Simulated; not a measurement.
# AlN (triplet): correlated methods under varied settings at distance Al1–N2 = 3.357 Å

What do other methods and options give for AlN (triplet) at this geometry, and how long do they take?

Computed with an electronic-structure code, Gaussian basis. Level: the settings change from run to run.

19 further runs of the same task are left out: 2 for a known fault of the program, 11 that didn't finish, 6 set aside as unsound or not needed.

## 1. The geometry

The geometry derives from a PBE0/def2-TZVP stationary point (not a proven minimum). One bond is set to the value named and the two fragments are kept rigid.

2 atoms, charge 0, spin multiplicity 3.

Atoms are counted from 1 here; the program's logs count them from 0.

No contacts short enough for the rule that draws bonds.

## 2. BCCD(T) on UHF/def2-SVPD

File in.yaml:

```yaml
crystal:
  periodic: [false, false, false]
  atoms:
    - {symbol: Al, position_ang: [0.000000, 0.000000, 0.000000]}
    - {symbol: N, position_ang: [0.000000, 0.000000, 3.357000]}
basis:
  gaussian: {orbitals: def2-SVPD}
magnetization: {spin_polarized: true, initial_magnetization: 2}
correlation: {method: bccd_t, electrons: valence}
```

Run with:

```bash
$ dft run in.yaml --threads 1 --pin off --events-out ev --progress --plain --max-ram 2393MiB
```

Standard output (excerpt; [...] marks lines left out):

```text
Functional definition: HF
  name "HF"
  cite "Fock, Z. Phys. 61, 126 (1930) doi:10.1007/BF01340294"
  parent pbe
[...]
406 factors; integrals over basis functions are off by at most 5.1e-4 eV
[...]
mean field -8058.04127964 eV, -296.1275550902 hartree, gradient 2.4e-6 eV, S^2 3.024243; 27 other end points of the search recorded, 0 dependent functions left out
determinant -8058.04127964 eV, -296.1275550902 hartree, with singles and doubles -8061.83545330 eV, -296.2669884004 hartree
determinant -8058.02345087 eV, -296.1268998950 hartree, with singles and doubles -8061.94573814 eV, -296.2710412934 hartree
determinant -8056.49851994 eV, -296.0708597170 hartree, with singles and doubles -8060.97041184 eV, -296.2351987130 hartree
determinant -8056.40243879 eV, -296.0673287999 hartree, with singles and doubles -8060.61298488 eV, -296.2220635148 hartree
determinant -8056.40241843 eV, -296.0673280516 hartree, with singles and doubles -8060.61351919 eV, -296.2220831501 hartree
determinant -8056.37680829 eV, -296.0663868962 hartree, with singles and doubles -8060.74294338 eV, -296.2268394015 hartree
determinant -8056.37102063 eV, -296.0661742039 hartree, with singles and doubles -8060.68818096 eV, -296.2248269198 hartree
determinant -8056.10127498 eV, -296.0562612338 hartree, with singles and doubles -8060.51817246 eV, -296.2185792224 hartree
[...]
determinant -8056.49851994 eV, -296.0708597170 hartree, with singles and doubles -8060.99181270 eV, -296.2359851802 hartree
determinant -8056.40243879 eV, -296.0673287999 hartree, with singles and doubles -8060.60337598 eV, -296.2217103942 hartree
determinant -8056.40241843 eV, -296.0673280516 hartree, with singles and doubles -8060.60356759 eV, -296.2217174357 hartree
determinant -8056.37680829 eV, -296.0663868962 hartree, with singles and doubles -8060.70652815 eV, -296.2255011664 hartree
determinant -8056.37102063 eV, -296.0661742039 hartree, with singles and doubles -8060.65801924 eV, -296.2237184969 hartree
determinant -8056.10127498 eV, -296.0562612338 hartree, with singles and doubles -8060.47653772 eV, -296.2170491738 hartree
determinant -8058.04127964 eV, -296.1275550902 hartree, with singles and doubles -8061.85543273 eV, -296.2677226309 hartree
determinant -8058.02345087 eV, -296.1268998950 hartree, with singles and doubles -8061.97471913 eV, -296.2721063252 hartree
determinant -8055.80243099 eV, -296.0452789200 hartree, with singles and doubles -8061.76073243 eV, -296.2642424592 hartree
6 core orbitals not correlated: weight in the atoms' cores, before any rotation towards them, 1.000 or more for the frozen orbitals, at most 0.000 for the correlated occupied ones
reference -8058.02345087 eV, -296.1268998950 hartree; 5, 3 occupied and 33, 35 virtual orbitals, 406 factors
second order -3.00051690 eV of doubles, -0.00000000 eV of singles
cycle   1  -3.94943733 eV  change    1.8e-3 eV  update   1.3e-2
[...]
cycle  15  -3.94285467 eV  change   -2.6e-6 eV  update   4.7e-6
perturbative correction -0.09712192 eV, -0.0035691647 hartree
Total energy: -8062.06342745 eV, -296.2753662961 hartree
```

Wall time 12 s (1 thread of Arm Neoverse V1, shared host).

From the report: ⟨S²⟩ of the determinant 2.950 (pure triplet: 2.00); correlation -4.0400 eV; largest double amplitude 0.11. The determinant is far from a pure spin state, so its energy mixes those of several spin states (harmless only where they are near-degenerate, as at dissociation).

## 3. MRCISD+Q(relaxed)(6,4)/cc-pVDZ

File in.yaml:

```yaml
crystal:
  periodic: [false, false, false]
  atoms:
    - {symbol: Al, position_ang: [0.000000, 0.000000, 0.000000]}
    - {symbol: N, position_ang: [0.000000, 0.000000, 3.357000]}
basis:
  gaussian: {orbitals: cc-pVDZ}
magnetization: {spin_polarized: false, initial_magnetization: 2}
correlation: {method: fic_mrcisd_q_relaxed, electrons: valence, active_space: {window: {electrons: 6, orbitals: 4}}}
```

Launched as before.

Standard output (excerpt; [...] marks lines left out):

```text
Functional definition: HF
  name "HF"
  cite "Fock, Z. Phys. 61, 126 (1930) doi:10.1007/BF01340294"
  parent pbe
[...]
318 factors; integrals over basis functions are off by at most 8.2e-4 eV
[...]
mean field -8059.32573416 eV, -296.1747579232 hartree, gradient 2.7e-6 eV, S^2 2.000000; 13 other end points of the search recorded, 0 dependent functions left out
reference -8059.32573416 eV, -296.1747579232 hartree; 11, 9 occupied and 21, 23 virtual orbitals, 318 factors
state -8059.32573416 eV, -296.1747579232 hartree
contracted CI cycle   1: correlation 0.00000000 eV, 0.0000000000 hartree, residual 1.73e1 eV
contracted CI cycle   2: correlation -4.59983042 eV, -0.1690406502 hartree, residual 3.14e0 eV
contracted CI cycle   3: correlation -4.95309302 eV, -0.1820228112 hartree, residual 1.67e0 eV
contracted CI cycle   4: correlation -5.03197145 eV, -0.1849215400 hartree, residual 7.67e-1 eV
[...]
contracted CI cycle  21: correlation -4.45396477 eV, -0.1636801864 hartree, residual 2.47e-4 eV
contracted CI cycle  22: correlation -4.45396477 eV, -0.1636801865 hartree, residual 1.53e-4 eV
contracted CI cycle  23: correlation -4.45396478 eV, -0.1636801865 hartree, residual 1.37e-4 eV
contracted CI cycle  24: correlation -4.45396478 eV, -0.1636801865 hartree, residual 1.14e-4 eV
contracted CI cycle  25: correlation -4.45396478 eV, -0.1636801865 hartree, residual 8.64e-5 eV
contracted CI cycle  26: correlation -4.45396478 eV, -0.1636801866 hartree, residual 4.84e-5 eV
contracted CI cycle  27: correlation -4.45396478 eV, -0.1636801866 hartree, residual 1.88e-5 eV
state -8058.20465650 eV, -296.1335590790 hartree; corrected -8063.67758594 eV, -296.3346855262 hartree
state -8059.32573416 eV, -296.1747579232 hartree; corrected -8065.55789703 eV, -296.4037856842 hartree
WARN: 2 active orbitals are nearly empty or full. The corrections depend on them more than the energy does, and are more stable in an active space without them
Total energy: -8065.55789703 eV, -296.4037856842 hartree
```

It took 2.9 s on 1 thread of Arm Neoverse V1, shared host.

From the report: 2 determinants; active occupations 2.00, 2.00, 1.00, 1.00. The report marks this result as in doubt.

## 4. CCSD(T)/6-31G

File in.yaml:

```yaml
crystal:
  periodic: [false, false, false]
  atoms:
    - {symbol: Al, position_ang: [0.000000, 0.000000, 0.000000]}
    - {symbol: N, position_ang: [0.000000, 0.000000, 3.357000]}
basis:
  gaussian: {orbitals: 6-31G}
magnetization: {spin_polarized: true, initial_magnetization: 2}
hamiltonian: {xc: {name: B3LYP}}
correlation: {method: ccsd_t, electrons: outside_noble_gas}
scf: {lower_state_search: light}
```

Launched as before.

Standard output (excerpt; [...] marks lines left out):

```text
Functional definition: B3LYP
  name "B3LYP"
  cite "Stephens, Devlin, Chabalowski & Frisch, J. Phys. Chem. 98, 11623 (1994) doi:10.1021/j100096a001"
  cite "Becke, Phys. Rev. A 38, 3098 (1988) doi:10.1103/PhysRevA.38.3098"
  cite "Lee, Yang & Parr, Phys. Rev. B 37, 785 (1988) doi:10.1103/PhysRevB.37.785"
  cite "Vosko, Wilk & Nusair, Can. J. Phys. 58, 1200 (1980) doi:10.1139/p80-159"
[...]
270 factors; integrals over basis functions are off by at most 2.7e-4 eV
[...]
mean field -8080.86828688 eV, -296.9664321336 hartree, gradient 5.9e-6 eV, S^2 2.600067; 8 other end points of the search recorded, 0 dependent functions left out
6 core orbitals not correlated: weight in the atoms' cores, before any rotation towards them, 1.000 or more for the frozen orbitals, at most 0.000 for the correlated occupied ones
reference -8060.31348073 eV, -296.2110569403 hartree; 5, 3 occupied and 11, 13 virtual orbitals, 270 factors
second order -1.71973861 eV of doubles, -0.31565390 eV of singles
cycle   1  -2.28499907 eV  change   -2.4e-1 eV  update   6.7e-2
[...]
cycle  18  -2.54494468 eV  change   -1.7e-6 eV  update   4.3e-6
perturbative correction -0.04019671 eV, -0.0014772019 hartree
Total energy: -8062.89862212 eV, -296.3060591341 hartree
```

Wall time 2.7 s (1 thread of Arm Neoverse V1, shared host).

From the report: ⟨S²⟩ of the determinant 2.600 (pure triplet: 2.00); correlation -2.5851 eV; T1 0.036; largest double amplitude 0.15. The determinant is far from a pure spin state, so its energy mixes those of several spin states (harmless only where they are near-degenerate, as at dissociation). The orbitals are Kohn-Sham ones, so correlation energy and T1 don't compare with those on Hartree-Fock orbitals.

[end of part 1 of 2]
